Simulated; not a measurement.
# C4H5F: one molecule under many settings, part 2 of 2

Gaussian basis; the settings change from run to run. The steps go on from the part before.

## Step 7: SVWN5/def2-mTZVPP

Options: unrestricted orbitals, atoms shaken by 0.08 Å.

The input, in.yaml:

```yaml
crystal:
  periodic: [false, false, false]
  atoms:
    - {symbol: C, position_ang: [-1.300436, 1.290303, -0.024566]}
    - {symbol: C, position_ang: [-0.269265, 0.725139, 0.099981]}
    - {symbol: C, position_ang: [0.175308, -0.639324, -0.174385]}
    - {symbol: C, position_ang: [1.294346, -1.160683, 0.150261]}
    - {symbol: F, position_ang: [1.536714, -2.550783, 0.099176]}
    - {symbol: H, position_ang: [-2.281459, 0.451966, -0.113729]}
    - {symbol: H, position_ang: [-1.453850, 2.338323, 0.015968]}
    - {symbol: H, position_ang: [0.764607, 1.340577, -0.014322]}
    - {symbol: H, position_ang: [-0.631241, -1.385659, -0.153520]}
    - {symbol: H, position_ang: [2.284546, -0.365403, 0.022322]}
basis:
  gaussian: {orbitals: def2-mTZVPP}
magnetization: {spin_polarized: true, initial_magnetization: 0}
hamiltonian: {xc: {name: SVWN5}}
output: {forces: true}
```

Run with:

```console
dft run in.yaml --threads 2 --pin off --events-out ev --progress --plain --max-ram 22528MiB --backend cpu
```

The program printed (excerpt; [...] marks lines left out):

```text
Functional definition: SVWN5
  name "SVWN5"
  cite "Dirac, Proc. Camb. Phil. Soc. 26, 376 (1930) doi:10.1017/S0305004100016108"
  cite "Slater, Phys. Rev. 81, 385 (1951) doi:10.1103/PhysRev.81.385"
  cite "Vosko, Wilk & Nusair, Can. J. Phys. 58, 1200 (1980) doi:10.1139/p80-159"
[...]
1178 factors; their error is unknown
[...]
mean field -6888.13776281 eV, -253.1343938360 hartree, gradient 1.2e-5 eV, S^2 0.000000; 0 other end points of the search recorded, 0 dependent functions left out
[...]
reference -6888.13779357 eV, -253.1343949661 hartree; 19, 19 occupied and 106, 106 virtual orbitals, 1178 factors
Total energy: -6888.13779357 eV, -253.1343949661 hartree
Atom 0 at    -1.300436     1.290303    -0.024566 Å, force   -13.489476     1.414203    -0.863418 eV/Å
Atom 1 at    -0.269265     0.725139     0.099981 Å, force    15.326694    -4.433143    -1.402125 eV/Å
Atom 2 at     0.175308    -0.639324    -0.174385 Å, force    -5.087790     0.052431     1.769178 eV/Å
Atom 3 at     1.294346    -1.160683     0.150261 Å, force     6.354781    -0.400029    -1.196448 eV/Å
Atom 4 at     1.536714    -2.550783     0.099176 Å, force    -0.332946     2.888191     0.172235 eV/Å
Atom 5 at    -2.281459     0.451966    -0.113729 Å, force     2.098273     2.761464     0.118219 eV/Å
Atom 6 at    -1.453850     2.338323     0.015968 Å, force    -0.503923     1.051393     0.046017 eV/Å
Atom 7 at     0.764607     1.340577    -0.014322 Å, force    -1.876512    -0.496894     0.891516 eV/Å
Atom 8 at    -0.631241    -1.385659    -0.153520 Å, force    -0.414590    -0.146960    -0.527079 eV/Å
Atom 9 at     2.284546    -0.365403     0.022322 Å, force    -2.074511    -2.690657     0.991905 eV/Å
Dipole moment:    -0.074791     0.323309    -0.040023 e Å
```

It took 1.4 s on 2 threads of AMD EPYC 7R13, shared host.

Largest force 16.016 eV/Å, dipole 1.61 D, ⟨S²⟩ 0.000.

## Step 8: B2GP-PLYP/ANO-RCC-VTZP

Set apart from the defaults: density fitting with cc-pVTZ-jkfit, high accuracy.

The input, in.yaml:

```yaml
crystal:
  periodic: [false, false, false]
  atoms:
    - {symbol: C, position_ang: [-1.374549, 1.241699, -0.081582]}
    - {symbol: C, position_ang: [-0.153264, 0.719766, 0.021999]}
    - {symbol: C, position_ang: [0.132948, -0.696153, -0.023728]}
    - {symbol: C, position_ang: [1.366287, -1.173118, 0.083745]}
    - {symbol: F, position_ang: [1.624892, -2.480977, 0.041388]}
    - {symbol: H, position_ang: [-2.249184, 0.612703, -0.210008]}
    - {symbol: H, position_ang: [-1.536363, 2.311391, -0.041088]}
    - {symbol: H, position_ang: [0.698590, 1.384066, 0.150059]}
    - {symbol: H, position_ang: [-0.688979, -1.394544, -0.150235]}
    - {symbol: H, position_ang: [2.262725, -0.576034, 0.212451]}
basis:
  gaussian: {orbitals: ANO-RCC-VTZP, fitting: {mean_field: cc-pVTZ-jkfit}}
hamiltonian: {xc: {name: B2GP-PLYP}}
accuracy: high
output: {forces: true}
```

Launched as before.

The program printed (excerpt; [...] marks lines left out):

```text
Functional definition: B2GP-PLYP
  name "B2GP-PLYP"
  cite "Karton, Tarnopolsky, Lamère, Schatz & Martin, J. Phys. Chem. A 112, 12868 (2008) doi:10.1021/jp801805p"
  cite "Becke, Phys. Rev. A 38, 3098 (1988) doi:10.1103/PhysRevA.38.3098"
  cite "Lee, Yang & Parr, Phys. Rev. B 37, 785 (1988) doi:10.1103/PhysRevB.37.785"
[...]
545 factors; integrals over basis functions are off by at most 4.3e-1 eV
[...]
mean field -6935.49893448 eV, -254.8748847922 hartree, gradient 5.3e-8 eV, S^2 0.000000; 0 other end points of the search recorded, 0 dependent functions left out
5 core orbitals not correlated: weight in the atoms' cores, before any rotation towards them, 1.000 or more for the frozen orbitals, at most 0.000 for the correlated occupied ones
reference -6935.49895740 eV, -254.8748856345 hartree; 14, 14 occupied and 201, 201 virtual orbitals, 545 factors
[...]
Relativity: scalar
Atom 0 at    -1.374549     1.241699    -0.081582 Å, force    -0.264423     0.106317    -0.022594 eV/Å
Atom 1 at    -0.153264     0.719766     0.021999 Å, force     0.229653     0.204630     0.035618 eV/Å
Atom 2 at     0.132948    -0.696153    -0.023728 Å, force    -0.168996    -0.232583    -0.030500 eV/Å
Atom 3 at     1.366287    -1.173118     0.083745 Å, force     0.158794     0.363022     0.036418 eV/Å
Atom 4 at     1.624892    -2.480977     0.041388 Å, force     0.042273    -0.241426    -0.009066 eV/Å
Atom 5 at    -2.249184     0.612703    -0.210008 Å, force     0.154408     0.100038     0.021839 eV/Å
Atom 6 at    -1.536363     2.311391    -0.041088 Å, force     0.036313    -0.185210    -0.006090 eV/Å
Atom 7 at     0.698590     1.384066     0.150059 Å, force    -0.155085    -0.106430    -0.022881 eV/Å
Atom 8 at    -0.688979    -1.394544    -0.150235 Å, force     0.145181     0.113183     0.022284 eV/Å
Atom 9 at     2.262725    -0.576034     0.212451 Å, force    -0.178119    -0.121541    -0.025027 eV/Å
Dipole moment:    -0.023374     0.259716     0.011446 e Å
```

Run time: 33 s. Hardware: 2 threads of AMD EPYC 7R13, shared host; peak memory 0.74 GiB.

Largest force 0.398 eV/Å, dipole 1.25 D.

## Step 9: PBE-QIDH/def2-TZVPD

This run has atoms shaken by 0.03 Å.

The input, in.yaml:

```yaml
crystal:
  periodic: [false, false, false]
  atoms:
    - {symbol: C, position_ang: [-1.432743, 1.216561, -0.093719]}
    - {symbol: C, position_ang: [-0.118360, 0.763906, 0.049641]}
    - {symbol: C, position_ang: [0.148914, -0.684836, -0.052004]}
    - {symbol: C, position_ang: [1.374846, -1.132095, 0.078827]}
    - {symbol: F, position_ang: [1.633076, -2.479729, 0.081438]}
    - {symbol: H, position_ang: [-2.250555, 0.623382, -0.203262]}
    - {symbol: H, position_ang: [-1.447955, 2.348780, -0.010579]}
    - {symbol: H, position_ang: [0.681742, 1.367050, 0.136461]}
    - {symbol: H, position_ang: [-0.711657, -1.380472, -0.160953]}
    - {symbol: H, position_ang: [2.224553, -0.591885, 0.229634]}
basis:
  gaussian: {orbitals: def2-TZVPD}
hamiltonian: {xc: {name: PBE-QIDH}}
```

Same command.

The program printed (excerpt; [...] marks lines left out):

```text
Functional definition: PBE-QIDH
  name "PBE-QIDH"
  cite "Brémond, Sancho-García, Pérez-Jiménez & Adamo, J. Chem. Phys. 141, 031101 (2014) doi:10.1063/1.4890314"
  cite "Perdew, Burke & Ernzerhof, Phys. Rev. Lett. 77, 3865 (1996) doi:10.1103/PhysRevLett.77.3865"
[...]
1573 factors; integrals over basis functions are off by at most 1.1e-3 eV
[...]
mean field -6929.16303587 eV, -254.6420448127 hartree, gradient 1.8e-6 eV, S^2 0.000000; 0 other end points of the search recorded, 0 dependent functions left out; unrestricted orbitals would lower it
5 core orbitals not correlated: weight in the atoms' cores, before any rotation towards them, 1.000 or more for the frozen orbitals, at most 0.000 for the correlated occupied ones
reference -6929.16305069 eV, -254.6420453575 hartree; 14, 14 occupied and 214, 214 virtual orbitals, 1573 factors
second order -27.00737013 eV of doubles, -0.00000000 eV of singles
Total energy: -6938.16550740 eV, -254.9728795395 hartree
```

It took 8 s on 2 threads of AMD EPYC 7R13, shared host; peak memory 0.74 GiB.

## Step 10: revPBE/def2-TZVP

The input, in.yaml:

```yaml
crystal:
  periodic: [false, false, false]
  atoms:
    - {symbol: C, position_ang: [-1.374549, 1.241699, -0.081582]}
    - {symbol: C, position_ang: [-0.153264, 0.719766, 0.021999]}
    - {symbol: C, position_ang: [0.132948, -0.696153, -0.023728]}
    - {symbol: C, position_ang: [1.366287, -1.173118, 0.083745]}
    - {symbol: F, position_ang: [1.624892, -2.480977, 0.041388]}
    - {symbol: H, position_ang: [-2.249184, 0.612703, -0.210008]}
    - {symbol: H, position_ang: [-1.536363, 2.311391, -0.041088]}
    - {symbol: H, position_ang: [0.698590, 1.384066, 0.150059]}
    - {symbol: H, position_ang: [-0.688979, -1.394544, -0.150235]}
    - {symbol: H, position_ang: [2.262725, -0.576034, 0.212451]}
basis:
  gaussian: {orbitals: def2-TZVP}
hamiltonian: {xc: {name: revPBE}}
```

The command is unchanged.

The program printed:

```text
Functional definition: revPBE
  name "revPBE"
  cite "Zhang & Yang, Phys. Rev. Lett. 80, 890 (1998) doi:10.1103/PhysRevLett.80.890"
  cite "Perdew, Burke & Ernzerhof, Phys. Rev. Lett. 77, 3865 (1996) doi:10.1103/PhysRevLett.77.3865"
  parameter kappa = 1.245
  parameter beta = 0.06672455060314922
  exchange = pbe_x(kappa = kappa, mu = beta*pi^2/3)
  correlation = pbe_c(beta = beta)
1096 factors; their error is unknown
mean field evaluation 1: about -6933.7287 eV, gradient 7.0e1 eV
mean field evaluation 2: about -6912.3976 eV, gradient 1.1e2 eV
mean field evaluation 4: about -6945.4090 eV, gradient 1.3e1 eV
mean field evaluation 8: about -6945.8324 eV, gradient 1.2e-1 eV
mean field evaluation 16: about -6945.7807 eV, gradient 3.2e-4 eV
mean field -6945.78071204 eV, -255.2527331481 hartree, gradient 3.5e-5 eV, S^2 0.000000; 0 other end points of the search recorded, 0 dependent functions left out
reference -6945.78075905 eV, -255.2527348759 hartree; 19, 19 occupied and 166, 166 virtual orbitals, 1096 factors
Total energy: -6945.78075905 eV, -255.2527348759 hartree
```

It took 1.5 s on 2 threads of AMD EPYC 7R13, shared host.

## Step 11: All runs side by side

| level | charge | multiplicity | geometry | functions | energy (eV) | time |
| --- | --- | --- | --- | --- | --- | --- |
| BLYP/def2-TZVPD | 0 | 1 | relaxed | 233 | -6946.252 | 3.2 s |
| CCSD/cc-pVDZ | 1 | 2 | shaken | 95 | -6913.114 | 19 s |
| B2GP-PLYP/cc-pVTZ-DK | 1 | 2 | scaled | 220 | -6925.093 | 56 s |
| PBE/pcseg-2 | 0 | 1 | relaxed | 220 | -6939.670 | 15 s |
| revPBE0/def2-TZVPD | 0 | 1 | relaxed | 233 | -6945.157 | 3.5 s |
| SVWN5/def2-mTZVPP | 0 | 1 | shaken | 125 | -6888.138 | 1.4 s |
| B2GP-PLYP/ANO-RCC-VTZP | 0 | 1 | relaxed | 220 | -6945.567 | 33 s |
| PBE-QIDH/def2-TZVPD | 0 | 1 | shaken | 233 | -6938.166 | 8 s |
| revPBE/def2-TZVP | 0 | 1 | relaxed | 185 | -6945.781 | 1.5 s |

## Step 12: What came out

The summary covers parts 1 to 2.

```
                                         quantity                       value
                                             runs                           9
                                         quickest    SVWN5/def2-mTZVPP, 1.4 s
                                          slowest  B2GP-PLYP/cc-pVTZ-DK, 56 s
spread of total energies, same state and geometry                      6.6 eV
                  dipole, same state and geometry              1.02 to 1.25 D
```

What this shows: Run time spans a factor of 39, from SVWN5/def2-mTZVPP to B2GP-PLYP/cc-pVTZ-DK. The jobs differ in tasks and options as well as level. At the PBE0-D4/def2-TZVP geometry and in the same state, runs without warnings or point charges leave forces up to 1.17 eV/Å (BLYP/def2-TZVPD), against 16.0 eV/Å where the atoms were moved. At that geometry and state the dipole changes by 23 % between the lowest and highest value.
